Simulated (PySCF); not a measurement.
# C3H8 (propane) at 6 levels

We compute a comparison of 6 runs (BLYP/def2-SVP, CAM-B3LYP/def2-SVP, M06-2X/def2-SVP, PBE/def2-SVP, wB97X/def2-SVP, SCS-MP2/def2-SVP) of C3H8 (propane). Input form: a Python script.

The calculation is run with PySCF 2.14.0.

1 further run of the same task is left out (set aside as unsound or not needed).

**What is known from experiment.**

Q: How long are the bonds?
A: The C–C bond length is $1.52226 \pm 0.00006$ Å [2]. The C–H lengths are $1.08940 \pm 0.00022$ Å for the methyl hydrogen in the plane of the carbon atoms, $1.09087 \pm 0.00010$ Å for the methyl hydrogens out of that plane, and $1.09184 \pm 0.00015$ Å in the methylene group [2].

Q: What are the bond angles?
A: The C–C–C angle is $112.070 \pm 0.006^\circ$ [2]. The H–C–H angle is $106.448 \pm 0.044^\circ$ in the methylene group and $107.642 \pm 0.031^\circ$ between the two out-of-plane methyl hydrogens [2].

Q: How was this structure obtained?
A: It is a semiexperimental equilibrium structure, from a weighted fit to the gas-phase rotational constants of six isotopologues, corrected with MP2 rovibrational terms [2]. A second fit, with a different weighting (IRLS), moves the bond lengths by up to about $0.0004$ Å [2], which is more than the uncertainties given above.

Q: What are the rotational constants?
A: For the vibrational ground state of the parent isotopologue, $A_0 = 29207.47$ MHz, $B_0 = 8445.97$ MHz and $C_0 = 7459.00$ MHz, quoted from earlier work [2]. Zero-point motion makes these constants lower, by roughly 1%, than those of the static equilibrium structure, to which the lengths and angles above already refer.

Q: How strongly does the molecule bind a positron?
A: Resonant annihilation of positrons in the low-pressure gas gives a binding energy of $16 \pm 3$ meV for the neutral molecule [1]. This is described as an improved measurement; an earlier one, quoted in the same paper, gave $10$ meV [1].

Sources

[1] "Effect of chlorination on positron binding to hydrocarbons: experiment and theory" (2021, arXiv:2104.05338)
[2] "Equilibrium Structures of Propane and 2,2-Difluoropropane and Comparison with Other Two-Top Molecules" (2024, doi:10.3390/molecules29204877)

This is context; the session makes no direct comparison.

## Step 1: Starting point

The species is C3H8 (11 atoms), meant as a singlet with charge 0. As SMILES, `CCC`. Geometry: relaxed at PBE0-D4/def2-TZVP.

Bond lengths: C1–C2 1.519 Å, C2–C3 1.519 Å, C1–H4 1.094 Å, C1–H5 1.094 Å, C1–H6 1.093 Å, C2–H7 1.095 Å, C2–H8 1.095 Å, C3–H9 1.093 Å, C3–H10 1.094 Å, C3–H11 1.094 Å. Some angles: C1–C2–C3 112.7°, C1–C2–H7 109.5°, C1–C2–H8 109.5°, C3–C2–H7 109.5°, C3–C2–H8 109.5°, C2–C1–H4 111.1°, C2–C1–H5 111.1°, C2–C1–H6 111.7°, C2–C3–H9 111.7°, C2–C3–H10 111.0°.

## Step 2: A single-point energy at BLYP/def2-SVP (run 1)

Contents of input.xyz:

```xyz
11

C     -0.832500     0.724300    -0.658500
C     -0.124000     0.185100     0.572600
C      0.924300    -0.861400     0.234500
H     -1.340400    -0.077400    -1.202300
H     -0.122300     1.189000    -1.348600
H     -1.581700     1.475200    -0.396800
H      0.347000     1.012100     1.114700
H     -0.861000    -0.244700     1.259400
H      1.423000    -1.237800     1.130800
H      1.692700    -0.448800    -0.425700
H      0.475000    -1.715700    -0.280200
```

Contents of run.py:

```python
from pyscf import gto, dft

molecule = gto.M(
    atom='input.xyz',
    max_memory=1860,
    basis='def2-svp',
    spin=0,
    verbose=3,
)

mf = dft.RKS(molecule, xc='blyp')
mf.conv_tol = 1e-10
mf.grids.level = 5
mf.kernel()
if not mf.converged:
    mf = mf.newton().run(mf.mo_coeff, mf.mo_occ)

etot = mf.e_tot
print('Final energy', etot)
```

Command:

```sh
$ OMP_NUM_THREADS=1 python run.py
```

Log:

```text
converged SCF energy = -118.958563196501
Final energy -118.95856319650068
```

Run time: 29 s. Hardware: 1 thread of Intel Xeon at 2.70GHz, shared host; peak memory 0.4 GiB.

## Step 3: The energy at CAM-B3LYP/def2-SVP (run 2)

Contents of calc.py:

```python
from pyscf import gto, dft

molecule = gto.Mole()
molecule.atom = [
    ('C', (-0.832500, 0.724300, -0.658500)),
    ('C', (-0.124000, 0.185100, 0.572600)),
    ('C', (0.924300, -0.861400, 0.234500)),
    ('H', (-1.340400, -0.077400, -1.202300)),
    ('H', (-0.122300, 1.189000, -1.348600)),
    ('H', (-1.581700, 1.475200, -0.396800)),
    ('H', (0.347000, 1.012100, 1.114700)),
    ('H', (-0.861000, -0.244700, 1.259400)),
    ('H', (1.423000, -1.237800, 1.130800)),
    ('H', (1.692700, -0.448800, -0.425700)),
    ('H', (0.475000, -1.715700, -0.280200)),
]
molecule.max_memory = 1860
molecule.verbose = 4
molecule.basis = 'def2-svp'
molecule.build()

mf = dft.RKS(molecule, xc='cam-b3lyp')
mf.conv_tol = 1e-10
mf.grids.level = 5
mf.kernel()
if not mf.converged:
    mf = mf.newton().run(mf.mo_coeff, mf.mo_occ)

etot = mf.e_tot
print('E(%s) = %.9f' % ('CAM-B3LYP', etot))
```

Command:

```sh
$ OMP_NUM_THREADS=1 python calc.py
```

Log:

```text
PySCF version 2.14.0

[... 75 lines left out ...]
converged SCF energy = -118.972595811221
E(CAM-B3LYP) = -118.972595811
```

Wall time 23 s (1 thread of Intel Xeon at 2.70GHz, shared host); peak memory 0.41 GiB.

Runs 3 to 5 aren't shown in full; the table further down has their settings and results.

## Step 4: A single-point energy at SCS-MP2/def2-SVP (run 6)

Contents of job.py:

```python
from pyscf import gto, mp

mol = gto.M(
    atom='''
C       -0.832500       0.724300      -0.658500
C       -0.124000       0.185100       0.572600
C        0.924300      -0.861400       0.234500
H       -1.340400      -0.077400      -1.202300
H       -0.122300       1.189000      -1.348600
H       -1.581700       1.475200      -0.396800
H        0.347000       1.012100       1.114700
H       -0.861000      -0.244700       1.259400
H        1.423000      -1.237800       1.130800
H        1.692700      -0.448800      -0.425700
H        0.475000      -1.715700      -0.280200
''',
    basis='def2-svp',
    max_memory=1860,
    verbose=3,
    charge=0,
)

hf = mol.RHF()
hf.conv_tol = 1e-10
hf.kernel()
if not hf.converged:
    hf = hf.newton().run(hf.mo_coeff, hf.mo_occ)

pt = mp.MP2(hf, frozen=3).run()
e_final = hf.e_tot + 1.2 * pt.e_corr_os + pt.e_corr_ss / 3
print('Final energy', e_final)
```

Command:

```sh
$ OMP_NUM_THREADS=1 python job.py
```

Log:

```text
converged SCF energy = -118.182097770853
E(RMP2) = -118.627026431848  E_corr = -0.444928660995702
E(SCS-RMP2) = -118.634137266588  E_corr = -0.452039495734923
Final energy -118.63413726658762
```

Run time: 1.6 s. Hardware: 1 thread of Intel Xeon at 2.70GHz, shared host; peak memory 0.18 GiB.

## Step 5: All runs side by side

```
run               level  integration grid  frozen core orbitals  energy (Eh)  dipole moment (D) of the reference  HOMO energy (eV)  LUMO energy (eV)  wall time
  1       BLYP/def2-SVP                 5                     –  -118.958563                                0.06             -7.56              1.07       29 s
  2  CAM-B3LYP/def2-SVP                 5                     –  -118.972596                                0.06            -10.53              2.78       23 s
  3     M06-2X/def2-SVP                 5                     –  -118.973230                                0.05            -10.42              2.71       30 s
  4        PBE/def2-SVP                 5                     –  -118.868800                                0.06             -7.62              1.10       24 s
  5      wB97X/def2-SVP                 5                     –  -119.020665                                0.05            -11.58              4.05       22 s
  6    SCS-MP2/def2-SVP                 –                     3  -118.634137                                0.05            -12.71              4.77      1.6 s
```

## Step 6: Outcome

```
                                          quantity          value
                               run 6: total energy  -118.63414 Eh
       run 6: dipole moment (Hartree–Fock density)         0.05 D
        run 6: HOMO energy (Hartree–Fock orbitals)      -12.71 eV
        run 6: LUMO energy (Hartree–Fock orbitals)        4.77 eV
      run 6: HOMO–LUMO gap (Hartree–Fock orbitals)       17.48 eV
run 6: correlation energy (3 core orbitals frozen)     -452.0 mEh
```

What this shows: Over runs 1, 2, 3, 4, 5 the dipole moment (its size) runs from 0.05 D (wB97X/def2-SVP) to 0.06 D (BLYP/def2-SVP). Over runs 1, 2, 3, 4, 5 the HOMO–LUMO gap runs from 8.63 eV (BLYP/def2-SVP) to 15.63 eV (wB97X/def2-SVP). Totals of different functionals can't be ranked against each other. All runs together took 2.1 min, the longest 30 s.
